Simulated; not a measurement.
**AlH₃ (singlet): wB97M-V, B2PLYP, RKS PBE0 over a scan of the distance Al1–H3, aug-cc-pVDZ**

Aim: run AlH₃ (singlet) with these functionals over a scan of the distance Al1–H3, and hold them against the top wave-function level at the same points.

Method: aug-cc-pVDZ, all electrons in the functionals, frozen cores in the correlation of double hybrids and RPA; program: unnamed code, Gaussian basis.

To be run: wB97M-V, B2PLYP, RKS PBE0, at 1.280 Å; 1.437 Å; 1.586 Å; 1.725 Å; 1.891 Å; 2.185 Å; 2.544 Å; 2.889 Å; 3.548 Å; 4.234 Å; 5.462 Å (not every functional at every point).

9 further runs of the same task are left out: 9 for a known fault of the program.

## (1) What is computed

The geometry derives from a PBE0/def2-TZVP stationary point (not a proven minimum). One bond is set to the value named and the two fragments are kept rigid.

4 atoms, charge 0, spin multiplicity 1.

Atoms are counted from 1 here; the program's logs count them from 0.

Bond lengths: Al1–H2 1.586 Å, Al1–H3 1.586 Å, Al1–H4 1.586 Å. Angles: H2–Al1–H3 120.0°, H2–Al1–H4 120.0°, H3–Al1–H4 120.0°.

No dispersion term is added; wB97M-V holds VV10 nonlocal correlation.

The geometry shown and the zero of energy belong to the point 1.586 Å. The yardstick, FCI, and other wave-function levels (R restricted, U unrestricted, valence and pair active spaces) come from earlier runs.

## (2) wB97M-V, 1.280 Å

File in.yaml:

```yaml
crystal:
  periodic: [false, false, false]
  atoms:
    - {symbol: Al, position_ang: [-0.005221, 0.008848, -0.000018]}
    - {symbol: H, position_ang: [1.580555, 0.023899, -0.000101]}
    - {symbol: H, position_ang: [-0.655713, 1.111235, -0.002270]}
    - {symbol: H, position_ang: [-0.785074, -1.371997, 0.002855]}
basis:
  gaussian: {orbitals: aug-cc-pVDZ}
hamiltonian: {xc: {name: wB97M-V}}
output: {orbitals: {seedname: orbitals}}
```

Command:

```bash
dft run in.yaml --threads 1 --pin off --events-out ev --progress --plain --max-ram 4096MiB --backend cpu
```

The log of the run, cut to the lines that bear on the results:

```text
Functional definition: wB97M-V
  name "wB97M-V"
  cite "Mardirossian & Head-Gordon, J. Chem. Phys. 144, 214110 (2016) doi:10.1063/1.4952647"
  cite "Becke, J. Chem. Phys. 107, 8554 (1997) doi:10.1063/1.475007"
  cite "Vydrov & Van Voorhis, J. Chem. Phys. 133, 244103 (2010) doi:10.1063/1.3521275"
  # Of w^i u^j: cxij and so on, Table III.
[...]
  gx(w, u) = 1 - cx + cx01*u + cx10*w
  gss(w, u) = css00 + css04*u^4 + css10*w + css20*w^2 + css43*w^4*u^3
  gos(w, u) = cos00 + cos10*w + (cos20 + cos21*u)*w^2 + (cos60 + cos61*u)*w^6
[...]
      + integral(e_c_pw_mod_opposite_spin*gos(b97_w_opposite, b97_u_opposite)) + vv10(b, c)
533 factors; their error is unknown
247 factors; integrals over basis functions are off by at most 7.6e-6 eV
[...]
mean field -6642.96008135 eV, -244.1242802295 hartree, gradient 2.2e-5 eV, S^2 0.000000; 0 other end points of the search recorded, 0 dependent functions left out
reference -6642.96013168 eV, -244.1242820791 hartree; 8, 8 occupied and 46, 46 virtual orbitals, 533 factors
Total energy: -6642.96013168 eV, -244.1242820791 hartree
```

Wall time 2 s (1 thread of AMD EPYC 7R13, shared host).

## (3) wB97M-V, 1.437 Å

File in.yaml:

```yaml
crystal:
  periodic: [false, false, false]
  atoms:
    - {symbol: Al, position_ang: [-0.002541, 0.004306, -0.000009]}
    - {symbol: H, position_ang: [1.583235, 0.019357, -0.000092]}
    - {symbol: H, position_ang: [-0.732820, 1.241907, -0.002537]}
    - {symbol: H, position_ang: [-0.782395, -1.376538, 0.002864]}
basis:
  gaussian: {orbitals: aug-cc-pVDZ}
hamiltonian: {xc: {name: wB97M-V}}
output: {orbitals: {seedname: orbitals}}
```

Launched as before.

The log of the run, cut to the lines that bear on the results:

```text
Functional definition: wB97M-V
  name "wB97M-V"
  cite "Mardirossian & Head-Gordon, J. Chem. Phys. 144, 214110 (2016) doi:10.1063/1.4952647"
  cite "Becke, J. Chem. Phys. 107, 8554 (1997) doi:10.1063/1.475007"
  cite "Vydrov & Van Voorhis, J. Chem. Phys. 133, 244103 (2010) doi:10.1063/1.3521275"
  # Of w^i u^j: cxij and so on, Table III.
[...]
  gx(w, u) = 1 - cx + cx01*u + cx10*w
[...]
      + integral(e_c_pw_mod_opposite_spin*gos(b97_w_opposite, b97_u_opposite)) + vv10(b, c)
533 factors; their error is unknown
247 factors; integrals over basis functions are off by at most 7.7e-6 eV
[...]
mean field -6643.72517639 eV, -244.1523969535 hartree, gradient 2.3e-5 eV, S^2 0.000000; 0 other end points of the search recorded, 0 dependent functions left out
reference -6643.72522671 eV, -244.1523988028 hartree; 8, 8 occupied and 46, 46 virtual orbitals, 533 factors
Total energy: -6643.72522671 eV, -244.1523988028 hartree
```

Wall time 2.3 s (1 thread of AMD EPYC 7R13, shared host).

## (4) wB97M-V, 1.586 Å

File in.yaml:

```yaml
crystal:
  periodic: [false, false, false]
  atoms:
    - {symbol: Al, position_ang: [0.000000, 0.000000, 0.000000]}
    - {symbol: H, position_ang: [1.585776, 0.015051, -0.000083]}
    - {symbol: H, position_ang: [-0.805923, 1.365794, -0.002790]}
    - {symbol: H, position_ang: [-0.779853, -1.380845, 0.002873]}
basis:
  gaussian: {orbitals: aug-cc-pVDZ}
hamiltonian: {xc: {name: wB97M-V}}
output: {forces: true, orbitals: {seedname: orbitals}}
```

The command is unchanged.

The log of the run, cut to the lines that bear on the results:

```text
Functional definition: wB97M-V
  name "wB97M-V"
  cite "Mardirossian & Head-Gordon, J. Chem. Phys. 144, 214110 (2016) doi:10.1063/1.4952647"
  cite "Becke, J. Chem. Phys. 107, 8554 (1997) doi:10.1063/1.475007"
  cite "Vydrov & Van Voorhis, J. Chem. Phys. 133, 244103 (2010) doi:10.1063/1.3521275"
  # Of w^i u^j: cxij and so on, Table III.
[...]
  gx(w, u) = 1 - cx + cx01*u + cx10*w
[...]
Total energy: -6643.90030232 eV, -244.1588327128 hartree
Atom 0 at     0.000000     0.000000     0.000000 Å, force     0.000001     0.000000     0.000000 eV/Å
Atom 1 at     1.585776     0.015051    -0.000083 Å, force    -0.028080    -0.000267     0.000001 eV/Å
Atom 2 at    -0.805923     1.365794    -0.002790 Å, force     0.014270    -0.024174     0.000049 eV/Å
Atom 3 at    -0.779853    -1.380845     0.002873 Å, force     0.013809     0.024441    -0.000051 eV/Å
Dipole moment:     0.000000     0.000000    -0.000000 e Å
```

Wall time 3 s (1 thread of AMD EPYC 7R13, shared host).

## (5) wB97M-V, 1.725 Å

File in.yaml:

```yaml
crystal:
  periodic: [false, false, false]
  atoms:
    - {symbol: Al, position_ang: [0.002376, -0.004026, 0.000008]}
    - {symbol: H, position_ang: [1.588151, 0.011026, -0.000075]}
    - {symbol: H, position_ang: [-0.874265, 1.481611, -0.003027]}
    - {symbol: H, position_ang: [-0.777477, -1.384871, 0.002881]}
basis:
  gaussian: {orbitals: aug-cc-pVDZ}
hamiltonian: {xc: {name: wB97M-V}}
output: {orbitals: {seedname: orbitals}}
```

Same command.

The log of the run, cut to the lines that bear on the results:

```text
Functional definition: wB97M-V
  name "wB97M-V"
  cite "Mardirossian & Head-Gordon, J. Chem. Phys. 144, 214110 (2016) doi:10.1063/1.4952647"
  cite "Becke, J. Chem. Phys. 107, 8554 (1997) doi:10.1063/1.475007"
  cite "Vydrov & Van Voorhis, J. Chem. Phys. 133, 244103 (2010) doi:10.1063/1.3521275"
  # Of w^i u^j: cxij and so on, Table III.
[...]
  gx(w, u) = 1 - cx + cx01*u + cx10*w
[...]
      + integral(e_c_pw_mod_opposite_spin*gos(b97_w_opposite, b97_u_opposite)) + vv10(b, c)
533 factors; their error is unknown
247 factors; integrals over basis functions are off by at most 1.3e-5 eV
[...]
mean field -6643.78824159 eV, -244.1547145570 hartree, gradient 2.7e-5 eV, S^2 0.000000; 0 other end points of the search recorded, 0 dependent functions left out
reference -6643.78829310 eV, -244.1547164499 hartree; 8, 8 occupied and 46, 46 virtual orbitals, 533 factors
Total energy: -6643.78829310 eV, -244.1547164499 hartree
```

Run time: 3.3 s. Hardware: 1 thread of AMD EPYC 7R13, shared host.

From 1.586 Å: +0.112 eV.

## (6) wB97M-V, 1.891 Å

File in.yaml:

```yaml
crystal:
  periodic: [false, false, false]
  atoms:
    - {symbol: Al, position_ang: [0.005209, -0.008828, 0.000018]}
    - {symbol: H, position_ang: [1.590985, 0.006223, -0.000065]}
    - {symbol: H, position_ang: [-0.955791, 1.619775, -0.003309]}
    - {symbol: H, position_ang: [-0.774643, -1.389673, 0.002891]}
basis:
  gaussian: {orbitals: aug-cc-pVDZ}
hamiltonian: {xc: {name: wB97M-V}}
output: {orbitals: {seedname: orbitals}}
```

The command is unchanged.

The log of the run, cut to the lines that bear on the results:

```text
Functional definition: wB97M-V
  name "wB97M-V"
  cite "Mardirossian & Head-Gordon, J. Chem. Phys. 144, 214110 (2016) doi:10.1063/1.4952647"
  cite "Becke, J. Chem. Phys. 107, 8554 (1997) doi:10.1063/1.475007"
  cite "Vydrov & Van Voorhis, J. Chem. Phys. 133, 244103 (2010) doi:10.1063/1.3521275"
  # Of w^i u^j: cxij and so on, Table III.
[...]
  gx(w, u) = 1 - cx + cx01*u + cx10*w
[...]
      + integral(e_c_pw_mod_opposite_spin*gos(b97_w_opposite, b97_u_opposite)) + vv10(b, c)
533 factors; their error is unknown
247 factors; integrals over basis functions are off by at most 1.7e-5 eV
[...]
mean field -6643.46421418 eV, -244.1428067693 hartree, gradient 4.1e-5 eV, S^2 0.000000; 0 other end points of the search recorded, 0 dependent functions left out
reference -6643.46426949 eV, -244.1428088019 hartree; 8, 8 occupied and 46, 46 virtual orbitals, 533 factors
Total energy: -6643.46426949 eV, -244.1428088019 hartree
```

Run time: 2 s. Hardware: 1 thread of AMD EPYC 7R13, shared host.

From 1.586 Å: +0.436 eV.

## (7) wB97M-V, 2.185 Å

File in.yaml:

```yaml
crystal:
  periodic: [false, false, false]
  atoms:
    - {symbol: Al, position_ang: [0.010228, -0.017334, 0.000035]}
    - {symbol: H, position_ang: [1.596004, -0.002283, -0.000048]}
    - {symbol: H, position_ang: [-1.100182, 1.864473, -0.003809]}
    - {symbol: H, position_ang: [-0.769625, -1.398179, 0.002908]}
basis:
  gaussian: {orbitals: aug-cc-pVDZ}
hamiltonian: {xc: {name: wB97M-V}}
output: {forces: true, orbitals: {seedname: orbitals}}
```

Same command.

The log of the run, cut to the lines that bear on the results:

```text
Functional definition: wB97M-V
  name "wB97M-V"
  cite "Mardirossian & Head-Gordon, J. Chem. Phys. 144, 214110 (2016) doi:10.1063/1.4952647"
  cite "Becke, J. Chem. Phys. 107, 8554 (1997) doi:10.1063/1.475007"
  cite "Vydrov & Van Voorhis, J. Chem. Phys. 133, 244103 (2010) doi:10.1063/1.3521275"
  # Of w^i u^j: cxij and so on, Table III.
[...]
  gx(w, u) = 1 - cx + cx01*u + cx10*w
[...]
Total energy: -6642.68171011 eV, -244.1140502751 hartree
Atom 0 at     0.010228    -0.017334     0.000035 Å, force    -1.250170     2.118658    -0.004328 eV/Å
Atom 1 at     1.596004    -0.002283    -0.000048 Å, force    -0.124376     0.136211    -0.000277 eV/Å
Atom 2 at    -1.100182     1.864473    -0.003809 Å, force     1.433648    -2.429596     0.004963 eV/Å
Atom 3 at    -0.769625    -1.398179     0.002908 Å, force    -0.059102     0.174728    -0.000358 eV/Å
Dipole moment:     0.147844    -0.250551     0.000512 e Å
```

Run time: 2.8 s. Hardware: 1 thread of AMD EPYC 7R13, shared host.

From 1.586 Å: +1.219 eV.

## (8) wB97M-V, 2.544 Å

File in.yaml:

```yaml
crystal:
  periodic: [false, false, false]
  atoms:
    - {symbol: Al, position_ang: [0.016357, -0.027720, 0.000057]}
    - {symbol: H, position_ang: [1.602133, -0.012669, -0.000026]}
    - {symbol: H, position_ang: [-1.276496, 2.163272, -0.004419]}
    - {symbol: H, position_ang: [-0.763496, -1.408565, 0.002930]}
basis:
  gaussian: {orbitals: aug-cc-pVDZ}
magnetization: {spin_polarized: true, initial_magnetization: 0}
hamiltonian: {xc: {name: wB97M-V}}
output: {orbitals: {seedname: orbitals}}
```

Same command.

The log of the run, cut to the lines that bear on the results:

```text
Functional definition: wB97M-V
  name "wB97M-V"
  cite "Mardirossian & Head-Gordon, J. Chem. Phys. 144, 214110 (2016) doi:10.1063/1.4952647"
  cite "Becke, J. Chem. Phys. 107, 8554 (1997) doi:10.1063/1.475007"
  cite "Vydrov & Van Voorhis, J. Chem. Phys. 133, 244103 (2010) doi:10.1063/1.3521275"
  # Of w^i u^j: cxij and so on, Table III.
[...]
  gx(w, u) = 1 - cx + cx01*u + cx10*w
[...]
      + integral(e_c_pw_mod_opposite_spin*gos(b97_w_opposite, b97_u_opposite)) + vv10(b, c)
533 factors; their error is unknown
247 factors; integrals over basis functions are off by at most 2.8e-5 eV
[...]
mean field -6641.68874267 eV, -244.0775593948 hartree, gradient 6.0e-5 eV, S^2 0.000000; 1 other end points of the search recorded, 0 dependent functions left out
reference -6641.68880094 eV, -244.0775615360 hartree; 8, 8 occupied and 46, 46 virtual orbitals, 533 factors
Total energy: -6641.68880094 eV, -244.0775615360 hartree
```

Run time: 4.6 s. Hardware: 1 thread of AMD EPYC 7R13, shared host.

From the report: ⟨S²⟩ of the determinant 0.000 (pure singlet: 0.00).

From 1.586 Å: +2.212 eV.

## (9) wB97M-V, 2.889 Å

File in.yaml:

```yaml
crystal:
  periodic: [false, false, false]
  atoms:
    - {symbol: Al, position_ang: [0.022247, -0.037701, 0.000077]}
    - {symbol: H, position_ang: [1.608023, -0.022650, -0.000006]}
    - {symbol: H, position_ang: [-1.445935, 2.450418, -0.005006]}
    - {symbol: H, position_ang: [-0.757606, -1.418546, 0.002950]}
basis:
  gaussian: {orbitals: aug-cc-pVDZ}
magnetization: {spin_polarized: true, initial_magnetization: 0}
hamiltonian: {xc: {name: wB97M-V}}
output: {orbitals: {seedname: orbitals}}
```

Same command.

The log of the run, cut to the lines that bear on the results:

```text
Functional definition: wB97M-V
  name "wB97M-V"
  cite "Mardirossian & Head-Gordon, J. Chem. Phys. 144, 214110 (2016) doi:10.1063/1.4952647"
  cite "Becke, J. Chem. Phys. 107, 8554 (1997) doi:10.1063/1.475007"
  cite "Vydrov & Van Voorhis, J. Chem. Phys. 133, 244103 (2010) doi:10.1063/1.3521275"
  # Of w^i u^j: cxij and so on, Table III.
[...]
  gx(w, u) = 1 - cx + cx01*u + cx10*w
[...]
      + integral(e_c_pw_mod_opposite_spin*gos(b97_w_opposite, b97_u_opposite)) + vv10(b, c)
533 factors; their error is unknown
247 factors; integrals over basis functions are off by at most 3.3e-5 eV
[...]
mean field -6640.85146262 eV, -244.0467899206 hartree, gradient 2.1e-5 eV, S^2 0.126651; 3 other end points of the search recorded, 0 dependent functions left out
reference -6640.85152128 eV, -244.0467920763 hartree; 8, 8 occupied and 46, 46 virtual orbitals, 533 factors
Total energy: -6640.85152128 eV, -244.0467920763 hartree
```

It took 13 s on 1 thread of AMD EPYC 7R13, shared host.

From the report: ⟨S²⟩ of the determinant 0.127 (pure singlet: 0.00).

From 1.586 Å: +3.049 eV.

## (10) wB97M-V, 3.548 Å

File in.yaml:

```yaml
crystal:
  periodic: [false, false, false]
  atoms:
    - {symbol: Al, position_ang: [0.033497, -0.056767, 0.000116]}
    - {symbol: H, position_ang: [1.619273, -0.041715, 0.000033]}
    - {symbol: H, position_ang: [-1.769586, 2.998910, -0.006126]}
    - {symbol: H, position_ang: [-0.746356, -1.437612, 0.002989]}
basis:
  gaussian: {orbitals: aug-cc-pVDZ}
magnetization: {spin_polarized: true, initial_magnetization: 0}
hamiltonian: {xc: {name: wB97M-V}}
output: {orbitals: {seedname: orbitals}}
```

The command is unchanged.

The log of the run, cut to the lines that bear on the results:

```text
Functional definition: wB97M-V
  name "wB97M-V"
  cite "Mardirossian & Head-Gordon, J. Chem. Phys. 144, 214110 (2016) doi:10.1063/1.4952647"
  cite "Becke, J. Chem. Phys. 107, 8554 (1997) doi:10.1063/1.475007"
  cite "Vydrov & Van Voorhis, J. Chem. Phys. 133, 244103 (2010) doi:10.1063/1.3521275"
  # Of w^i u^j: cxij and so on, Table III.
[...]
  gx(w, u) = 1 - cx + cx01*u + cx10*w
[...]
      + integral(e_c_pw_mod_opposite_spin*gos(b97_w_opposite, b97_u_opposite)) + vv10(b, c)
533 factors; their error is unknown
247 factors; integrals over basis functions are off by at most 4.3e-5 eV
[...]
mean field -6640.20300988 eV, -244.0229597217 hartree, gradient 3.5e-5 eV, S^2 0.843401; 3 other end points of the search recorded, 0 dependent functions left out
reference -6640.20308441 eV, -244.0229624608 hartree; 8, 8 occupied and 46, 46 virtual orbitals, 533 factors
Total energy: -6640.20308441 eV, -244.0229624608 hartree
```

Run time: 9.5 s. Hardware: 1 thread of AMD EPYC 7R13, shared host.

From the report: ⟨S²⟩ of the determinant 0.843 (pure singlet: 0.00). The determinant is far from a pure spin state, so its energy mixes those of several spin states (harmless only where they are near-degenerate, as at dissociation).

From 1.586 Å: +3.697 eV.

[end of part 1 of 3]
